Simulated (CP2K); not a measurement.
# C2H3F3 (SMILES CC(F)(F)F): PM3

What is the vertical singlet–triplet gap of C2H3F3 at PM3? 

The results are computed with CP2K 2026.2.

7 further runs of the same task are left out: 6 that didn't finish, 1 set aside as unsound or not needed.

**What was measured.**

NIST CCCBDB quotes, for the gas: dipole moment 2.32 D.

How close the calculation comes is told below.

### Step 1. The system as given

The species is C2H3F3 (8 atoms), meant as a singlet with charge 0. SMILES: `CC(F)(F)F`. The coordinates come from a PBE0-D4/def2-TZVP relaxation.

Bond lengths: C1–C2 1.497 Å, C2–F3 1.341 Å, C2–F4 1.341 Å, C2–F5 1.341 Å, C1–H6 1.089 Å, C1–H7 1.089 Å, C1–H8 1.089 Å. Some angles: C1–C2–F3 111.8°, C1–C2–F4 111.8°, C1–C2–F5 111.8°, F3–C2–F4 107.1°, F3–C2–F5 107.1°, F4–C2–F5 107.1°, C2–C1–H6 109.3°, C2–C1–H7 109.3°, C2–C1–H8 109.3°, H6–C1–H7 109.7°.

### Step 2. A single-point energy at PM3

molecule.xyz reads:

```xyz
8

C     -0.615400    -0.141500     0.471500
C      0.557600     0.109900    -0.423700
F      1.692800    -0.382000     0.093900
F      0.395200    -0.458200    -1.627700
F      0.754200     1.420300    -0.629900
H     -0.441600     0.335800     1.434900
H     -0.738000    -1.214600     0.611200
H     -1.512600     0.273100     0.014000
```

job.inp reads:

```
&FORCE_EVAL
  METHOD QS
  &DFT
    CHARGE 0
    MULTIPLICITY 1
    &QS
      METHOD PM3
      EPS_DEFAULT 1.0E-10
      &SE
        &COULOMB
          CUTOFF [angstrom] 50
          RC_RANGE [angstrom] 0
        &END COULOMB
        &EXCHANGE
          CUTOFF [angstrom] 50
          RC_RANGE [angstrom] 0
        &END EXCHANGE
      &END SE
    &END QS
    # cluster boundary conditions
    &POISSON
      PERIODIC NONE
      POISSON_SOLVER ANALYTIC
    &END POISSON
    # self-consistent field
    &SCF
      SCF_GUESS ATOMIC
      EPS_SCF 1.0E-06
      MAX_SCF 80
      ADDED_MOS 8
      &DIAGONALIZATION
        ALGORITHM STANDARD
      &END DIAGONALIZATION
      &MIXING
        METHOD DIRECT_P_MIXING
        ALPHA 0.4
      &END MIXING
    &END SCF
    # extra output
    &PRINT
      &MOMENTS
        PERIODIC F
        REFERENCE COM
        MAX_MOMENT 1
      &END MOMENTS
      &MO ON
        ENERGIES T
        OCCUPATION_NUMBERS T
        NDIGITS 6
        &EACH
          QS_SCF 0
        &END EACH
        ADD_LAST NUMERIC
      &END MO
      &HIRSHFELD OFF
      &END HIRSHFELD
    &END PRINT
  &END DFT
  &SUBSYS
    # box in angstrom
    &CELL
      ABC [angstrom] 11.2 10.6 11.1
      PERIODIC NONE
    &END CELL
    &TOPOLOGY
      COORD_FILE_NAME molecule.xyz
      COORD_FILE_FORMAT XYZ
      &CENTER_COORDINATES
      &END CENTER_COORDINATES
    &END TOPOLOGY
  &END SUBSYS
&END FORCE_EVAL

&GLOBAL
  PROJECT_NAME job
  RUN_TYPE ENERGY
  PRINT_LEVEL MEDIUM
&END GLOBAL
```

Launch:

```sh
$ OMP_NUM_THREADS=1 cp2k.psmp -i job.inp -o job.out
```

What it wrote:

```text
CP2K| version string:                                       CP2K version 2026.2
[...]
 GLOBAL| Method name                                                        CP2K
[...]
 GLOBAL| Run type                                                         ENERGY
[...]
 *** WARNING in qs_environment.F:2210 :: More added MOs requested than     ***
 *** available. The full set of unoccupied MOs will be used. Use           ***
 *** 'ADDED_MOS -1' to always use all available MOs and to get rid of this ***
[...]
                             - Atoms:                                          8
[...]
                             - Spherical basis functions:                     23
[...]
 Number of electrons:                                                         32
[...]
     1 P_Mix/Diag. 0.40E+00    0.0     0.82565148       -53.6734805066 -5.37E+01
[...]
    16 DIIS/Diag.  0.42E-06    0.0     0.00000098       -59.0054694478 -8.23E-11
  *** SCF run converged in    16 steps ***
  Core-core repulsion energy [eV]:                           2578.48396328563967
  Core Hamiltonian energy [eV]:                             -2730.20983606412028
  Two-electron integral energy [eV]:                        -2907.78921200130526
  Electronic energy [eV]:                                   -4184.10444206477314
  Total energy [eV]:                                        -1605.62047877913346
  Atomic reference energy [eV]:                              1598.28779910543699
  Heat of formation [kcal/mol]:                              -169.09562374868210
[...]
 SE_DIPOLE| Moment [Debye]          1.62532472       0.34778313      -1.24069863
 SE_DIPOLE| Derivative [a.u.]       0.00000000       0.00000000       0.00000000
 ENERGY| Total FORCE_EVAL ( QS ) energy [hartree]            -59.005469447753796
[...]
```

It took 1.4 s on 1 thread of Intel Xeon at 2.70GHz, shared host; peak memory 0.23 GiB.

### Step 3. The triplet

molecule.xyz is that of step 2.

calc.inp reads:

```
&GLOBAL
   PROJECT calc
   RUN_TYPE ENERGY
   PRINT_LEVEL MEDIUM
&END GLOBAL

&FORCE_EVAL
   METHOD QS
   &DFT
      MULTIPLICITY 3
      LSD T
      ! Quickstep
      &QS
         METHOD PM3
         EPS_DEFAULT 1.0E-10
         &SE
            &COULOMB
               CUTOFF [angstrom] 50
               RC_RANGE [angstrom] 0
            &END COULOMB
            &EXCHANGE
               CUTOFF [angstrom] 50
               RC_RANGE [angstrom] 0
            &END EXCHANGE
         &END SE
      &END QS
      ! cluster boundary conditions
      &POISSON
         PERIODIC NONE
         POISSON_SOLVER ANALYTIC
      &END POISSON
      ! SCF settings
      &SCF
         SCF_GUESS ATOMIC
         EPS_SCF 1.0E-06
         MAX_SCF 40
         &OT
            MINIMIZER CG
            PRECONDITIONER FULL_SINGLE_INVERSE
         &END OT
         &OUTER_SCF
            EPS_SCF 1.0E-06
            MAX_SCF 10
         &END OUTER_SCF
      &END SCF
      &PRINT
         &MOMENTS
            PERIODIC F
            REFERENCE COM
            MAX_MOMENT 1
         &END MOMENTS
         &MO_CUBES
            NLUMO 3
            NHOMO -1
            WRITE_CUBE F
         &END MO_CUBES
         &HIRSHFELD OFF
         &END HIRSHFELD
      &END PRINT
   &END DFT
   &SUBSYS
      ! box in angstrom
      &CELL
         ABC 11.2 10.6 11.1
         PERIODIC NONE
      &END CELL
      &TOPOLOGY
         COORD_FILE_NAME molecule.xyz
         COORD_FILE_FORMAT XYZ
         &CENTER_COORDINATES
         &END CENTER_COORDINATES
      &END TOPOLOGY
   &END SUBSYS
&END FORCE_EVAL
```

Launch:

```sh
$ OMP_NUM_THREADS=1 cp2k.psmp calc.inp > calc.out
```

What it wrote:

```text
CP2K| version string:                                       CP2K version 2026.2
[...]
 GLOBAL| Method name                                                        CP2K
[...]
 GLOBAL| Run type                                                         ENERGY
[...]
                             - Atoms:                                          8
[...]
                             - Spherical basis functions:                     23
[...]
 Number of electrons:                                                         17
[...]
     1 OT CG       0.80E-01    0.0     0.12478423       -54.6191185890 -5.46E+01
[...]
    16 OT CG       0.59E+00    0.0     0.00000078       -58.7376299907 -4.06E-10
  *** SCF run converged in    16 steps ***
  Core-core repulsion energy [eV]:                           2578.48396328563967
  Core Hamiltonian energy [eV]:                             -2702.03121707445598
  Two-electron integral energy [eV]:                        -2949.56988542619365
  Electronic energy [eV]:                                   -4176.81615978755235
  Total energy [eV]:                                        -1598.33219650191313
  Atomic reference energy [eV]:                              1598.28779910543699
  Heat of formation [kcal/mol]:                                -1.02382836616713
[...]
 SE_DIPOLE| Moment [Debye]          1.94716000       0.96689345      -0.11647035
 SE_DIPOLE| Derivative [a.u.]       0.00000000       0.00000000       0.00000000
 *** WARNING in qs_scf_post_se.F:140 :: Printing of MO cube files not ***
 *** implemented for Semi-Empirical method.                           ***
 ENERGY| Total FORCE_EVAL ( QS ) energy [hartree]            -58.737629990722134
[...]
```

Run time: 4.5 s. Hardware: 1 thread of Intel Xeon at 2.70GHz, shared host; peak memory 0.23 GiB.

### Step 4. What came out

Level: PM3.

| quantity | value |
| --- | --- |
| singlet: total energy | -59.00547 Eh |
| singlet: dipole moment | 2.07 D |
| singlet: HOMO energy | -14.29 eV |
| singlet: LUMO energy | 1.38 eV |
| singlet: HOMO–LUMO gap | 15.67 eV |
| singlet: heat of formation | -169.1 kcal/mol |
| triplet: total energy | -58.73763 Eh |
| triplet: dipole moment | 2.18 D |
| triplet: heat of formation | -1.0 kcal/mol |
| vertical energy of the triplet above the singlet | 7.288 eV |

In words: At this shape the triplet lies 7.29 eV (703 kJ/mol) above the singlet. The measured dipole moment is 2.32 D (NIST CCCBDB); the computed value is 0.25 D (11 %) too low.
